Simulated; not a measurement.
# CHO2+ (SMILES O=C=[OH+]): functionals against CCSD(T) at one geometry

How do the functionals fare away from a minimum? The structure is a structure displaced at random from a GFN2-xTB minimum.

Method: single points in def2-TZVPP; program: unnamed code, Gaussian basis.

Correlated methods freeze the cores.

## (1) The starting structure

SMILES `O=C=[OH+]`, 4 atoms, charge 1, spin multiplicity 1.

Atoms are counted from 1 here; the program's logs count them from 0.

Bond lengths: O1–C2 1.259 Å, C2–O3 1.287 Å, O3–H4 0.792 Å. Angles: O1–C2–O3 170.0°, C2–O3–H4 137.2°.

As a file:

```xyz
4

O     0.31030    0.08200    1.71920
C     0.08600    0.07390    0.48030
O     0.07330    0.11860   -0.80560
H    -0.40560   -0.11830   -1.39050
```

## (2) CCSD(T)/def2-TZVPP

Contents of run/in.yaml:

```yaml
crystal:
  periodic: [false, false, false]
  atoms:
    - {symbol: O, position_ang: [0.310300, 0.082000, 1.719200]}
    - {symbol: C, position_ang: [0.086000, 0.073900, 0.480300]}
    - {symbol: O, position_ang: [0.073300, 0.118600, -0.805600]}
    - {symbol: H, position_ang: [-0.405600, -0.118300, -1.390500]}
basis:
  gaussian: {orbitals: def2-TZVPP}
total_charge: 1
correlation: {method: ccsd_t}
output: {forces: true}
```

The command line of these runs was not kept.

Output, shortened:

```text
Functional definition: HF
  name "HF"
  cite "Fock, Z. Phys. 61, 126 (1930) doi:10.1007/BF01340294"
  parent pbe
[...]
684 factors; integrals over basis functions are off by at most 1.1e-3 eV
[...]
mean field -5110.79659342 eV, -187.8183105859 hartree, gradient 3.5e-6 eV, S^2 0.000000; 0 other end points of the search recorded, 0 dependent functions left out
3 core orbitals not correlated: weight in the atoms' cores, before any rotation towards them, 1.000 or more for the frozen orbitals, at most 0.000 for the correlated occupied ones
reference -5110.79659342 eV, -187.8183105859 hartree; 8, 8 occupied and 96, 96 virtual orbitals, 684 factors
second order -16.93678958 eV of doubles, -0.00000000 eV of singles
cycle   1  -15.73481472 eV  change     1.2e0 eV  update   1.6e-1
[...]
cycle  11  -16.59040979 eV  change    1.2e-5 eV  update   5.4e-6
perturbative correction -0.89469134 eV, -0.0328793004 hartree
[...]
Total energy: -5128.28169456 eV, -188.4608762009 hartree
Atom 0 at     0.310300     0.082000     1.719200 Å, force    -1.907192    -0.000347   -10.022917 eV/Å
Atom 1 at     0.086000     0.073900     0.480300 Å, force     1.293157    -0.206647     4.533615 eV/Å
Atom 2 at     0.073300     0.118600    -0.805600 Å, force    11.926907     5.833901    17.563539 eV/Å
Atom 3 at    -0.405600    -0.118300    -1.390500 Å, force   -11.312872    -5.626906   -12.074237 eV/Å
Dipole moment:    -0.278055    -0.107585    -0.530256 e Å
```

Run time: 12 s. Hardware: 4 threads, shared host; peak memory 0.67 GiB.

## (3) PBE0-D4/def2-TZVPP

Edit run/in.yaml of step 2 so:

```diff
@@ -10,3 +10,3 @@
 total_charge: 1
-correlation: {method: ccsd_t}
-output: {forces: true}
+hamiltonian: {xc: pbe0, dispersion: d4}
+output: {forces: true, orbitals: {seedname: orbitals}}
```

The log in run was not kept; the run's report gives a total energy of -5131.635587 eV.

It took 0.56 s on 4 threads, shared host; peak memory 0.13 GiB.

## (4) wB97M-V/def2-TZVPP

Edit run/in.yaml of step 3 so:

```diff
@@ -10,3 +10,3 @@
 total_charge: 1
-hamiltonian: {xc: pbe0, dispersion: d4}
-output: {forces: true, orbitals: {seedname: orbitals}}
+hamiltonian: {xc: {name: wB97M-V}}
+output: {forces: true}
```

The log in run was not kept; the run's report gives a total energy of -5135.831247 eV.

Run time: 1.6 s. Hardware: 4 threads, shared host; peak memory 0.17 GiB.

## (5) r2SCAN-D4/def2-TZVPP

Edit run/in.yaml of step 4 so:

```diff
@@ -10,3 +10,3 @@
 total_charge: 1
-hamiltonian: {xc: {name: wB97M-V}}
+hamiltonian: {xc: r2scan, dispersion: d4}
 output: {forces: true}
```

Output, shortened:

```text
Functional definition: r2SCAN
  name "r2SCAN"
  cite "Furness, Kaplan, Ning, Perdew & Sun, J. Phys. Chem. Lett. 11, 8208 (2020) doi:10.1021/acs.jpclett.0c02405"
  cite "Furness, Kaplan, Ning, Perdew & Sun, J. Phys. Chem. Lett. 11, 9248 (2020) doi:10.1021/acs.jpclett.0c03077"
  parent r2scan
[...]
541 factors; their error is unknown
[...]
mean field -5134.77377929 eV, -188.6994559141 hartree, gradient 4.7e-5 eV, S^2 0.000000; 0 other end points of the search recorded, 0 dependent functions left out
[...]
reference -5134.77378456 eV, -188.6994561080 hartree; 11, 11 occupied and 96, 96 virtual orbitals, 541 factors
Total energy: -5134.77983292 eV, -188.6996783812 hartree
Atom 0 at     0.310300     0.082000     1.719200 Å, force    -1.994650     0.003356   -10.543893 eV/Å
Atom 1 at     0.086000     0.073900     0.480300 Å, force     1.459050    -0.146403     4.470307 eV/Å
Atom 2 at     0.073300     0.118600    -0.805600 Å, force    11.765858     5.716855    18.290767 eV/Å
Atom 3 at    -0.405600    -0.118300    -1.390500 Å, force   -11.230258    -5.573808   -12.217181 eV/Å
Dipole moment:    -0.279439    -0.104594    -0.593264 e Å
```

Wall time 1 s (4 threads, shared host); peak memory 0.14 GiB.

## (6) PBE-D4/def2-TZVPP

Edit run/in.yaml of step 5 so:

```diff
@@ -10,3 +10,3 @@
 total_charge: 1
-hamiltonian: {xc: r2scan, dispersion: d4}
+hamiltonian: {xc: pbe, dispersion: d4}
 output: {forces: true}
```

The log in run was not kept; the run's report gives a total energy of -5132.212216 eV.

It took 0.56 s on 4 threads, shared host; peak memory 0.12 GiB.

## (7) B97M-V/def2-TZVPP

Edit run/in.yaml of step 6 so:

```diff
@@ -10,3 +10,3 @@
 total_charge: 1
-hamiltonian: {xc: pbe, dispersion: d4}
+hamiltonian: {xc: {name: B97M-V}}
 output: {forces: true}
```

The log in run was not kept; the run's report gives a total energy of -5136.030678 eV.

It took 1.7 s on 4 threads, shared host; peak memory 0.16 GiB.

## (8) r2SCANh-D4/def2-TZVPP

Edit run/in.yaml of step 7 so:

```diff
@@ -10,3 +10,3 @@
 total_charge: 1
-hamiltonian: {xc: {name: B97M-V}}
+hamiltonian: {xc: {name: r2SCANh}, dispersion: d4}
 output: {forces: true}
```

The log in run was not kept; the run's report gives a total energy of -5134.297101 eV.

Wall time 1.1 s (4 threads, shared host); peak memory 0.15 GiB.

## (9) Side by side

```csv
method,RMS force component (eV/Å),RMS error against CCSD(T) (eV/Å),angle to CCSD(T) forces (°)
CCSD(T),8.740,reference,reference
PBE0-D4,9.075,0.552,2.8
wB97M-V,9.029,0.536,2.9
r2SCAN-D4,8.895,0.276,1.5
PBE-D4,8.806,0.263,1.7
B97M-V,8.913,0.413,2.4
r2SCANh-D4,8.989,0.451,2.4
```

Energy less the free neutral atoms in their ground states at the same level (atoms from separate runs):

| method | rung | energy less atoms (kJ/mol) | from CCSD(T) (kJ/mol) |
| --- | --- | --- | --- |
| PBE-D4 | GGA | -762.4 | -167.6 |
| r2SCAN-D4 | meta-GGA | -655.3 | -60.5 |
| B97M-V | meta-GGA | -636.6 | -41.8 |
| PBE0-D4 | hybrid | -631.5 | -36.7 |
| r2SCANh-D4 | hybrid | -612.6 | -17.8 |
| wB97M-V | range-separated hybrid | -639.2 | -44.4 |
| Hartree-Fock | wavefunction | 13.7 | +608.5 |
| MP2 | wavefunction | -703.0 | -108.2 |
| CCSD | wavefunction | -528.7 | +66.1 |
| CCSD(T) | wavefunction | -594.8 | 0 |

What each level took, beside its miss in the forces (shared host):

```
    method    time  RMS force error (eV/Å)
   CCSD(T)    12 s                       0
   PBE0-D4  0.56 s                   0.552
   wB97M-V   1.6 s                   0.536
 r2SCAN-D4     1 s                   0.276
    PBE-D4  0.56 s                   0.263
    B97M-V   1.7 s                   0.413
r2SCANh-D4   1.1 s                   0.451
```

## (10) What came out

| quantity | value |
| --- | --- |
| energy less free atoms, CCSD(T)/def2-TZVPP | -594.8 kJ/mol |
| RMS force component | 8.740 to 9.075 eV/Å over the methods |
| RMS force error | PBE0-D4 0.552, wB97M-V 0.536, r2SCAN-D4 0.276, PBE-D4 0.263, B97M-V 0.413, r2SCANh-D4 0.451 eV/Å |
| HOMO and LUMO, PBE0-D4 | -19.33 and -10.09 eV |
| T1 diagnostic | 0.025 |

**Reading.** Against CCSD(T) the functionals' energies less atoms differ by -167.6 to -17.8 kJ/mol, PBE-D4 by -167.6 kJ/mol. The reference is not at the basis limit: in triple zeta CCSD(T) underbinds, which counts against methods that bind more; the gaps are no ranking. The forces of PBE-D4 come nearest to CCSD(T), those of PBE0-D4 are farthest. Frozen-core CCSD(T) forces in triple zeta carry basis errors of their own, and this is one geometry, so small gaps rank nothing.
